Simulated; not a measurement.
Data sheet: Ni (DFT)

Ni:
```xyz
1
Lattice="0.0000 1.7121 1.7121 1.7121 0.0000 1.7121 1.7121 1.7121 0.0000" Properties=species:S:1:pos:R:3 pbc="T T T"
Ni     0.0000     0.0000     0.0000
```
Starting moments (μB, in the order of the atoms Ni): 0.6.

Space group Fm-3m (No. 225), fcc (Cu type); conventional cell a = b = c = 3.4241 Å, α = β = γ = 90.00°.

Method: LDA in a plane-wave PAW code. Geometry: relaxed at this level of theory. Other levels are named where they apply.

**Cell and energy**

* **Volume per atom**: 10.04 Å³
* **Density**: 9.71 g/cm³

**Electronic structure**

- Electronic character = metallic (no gap)
- Density of states at the Fermi level = 1.7 states/eV per atom (mean over ±0.08 eV)

**Magnetism**

Magnetic order: ferromagnetic
Net moment: 0.61 μB per atom

**Mechanics**

* **Bulk modulus (Birch–Murnaghan fit)**: 255 GPa
* **Pressure derivative B′**: 4.8
* **Elastic constants (relaxed ions, GPa)**: C11 = 347, C12 = 208, C44 = 160
* **Mechanical stability**: stable (all eigenvalues of C positive)
* **Hill bulk and shear moduli**: 254 and 114 GPa
* **Young's modulus**: 298 GPa
* **Poisson's ratio**: 0.30
* **Debye temperature from the elastic constants**: 529 K

Measured values beside these (the calculation is for a static lattice, so differences also hold thermal and zero-point effects unless the basis says static lattice):

```tsv
quantity	measured	LDA	basis and source
a (Å)	3.508	3.424	static lattice; 0 K; static lattice: zero-point anharmonic expansion removed; as given in Daniel Mejia-Rodriguez, S. B. Trickey, Physical review. B. (2018), arXiv:1807.09216
B₀ (GPa)	192	255	static lattice; 0 K; 0 K value with the zero-point phonon effect removed; as given in Daniel Mejia-Rodriguez, S. B. Trickey, Physical review. B. (2018), arXiv:1807.09216
C11 (GPa)	261	347	0 K or low temperature; 0 K; low-temperature values given for 0 K; zero-point effects included; as given in Changle Li, Song Lu, Levente Vitos, Scripta Materialia (2021), arXiv:2102.01972
C12 (GPa)	151	208	0 K or low temperature; 0 K; low-temperature values given for 0 K; zero-point effects included; as given in Changle Li, Song Lu, Levente Vitos, Scripta Materialia (2021), arXiv:2102.01972
C44 (GPa)	132	160	0 K or low temperature; 0 K; low-temperature values given for 0 K; zero-point effects included; as given in Changle Li, Song Lu, Levente Vitos, Scripta Materialia (2021), arXiv:2102.01972
```

Symmetry was held in the LDA relaxation. Magnetic state: ferromagnetic, chosen from 3 collinear starts compared on coarse meshes (ties went to the first, and starts can fall back to one state), not a proven ground state. Textbook magnetic order: ferromagnetic. As this level gives no gap, shear constants depend on the k-mesh and smearing (Fermi–Dirac, 0.1 eV here).

Potentials: the later of the program's two PAW sets.
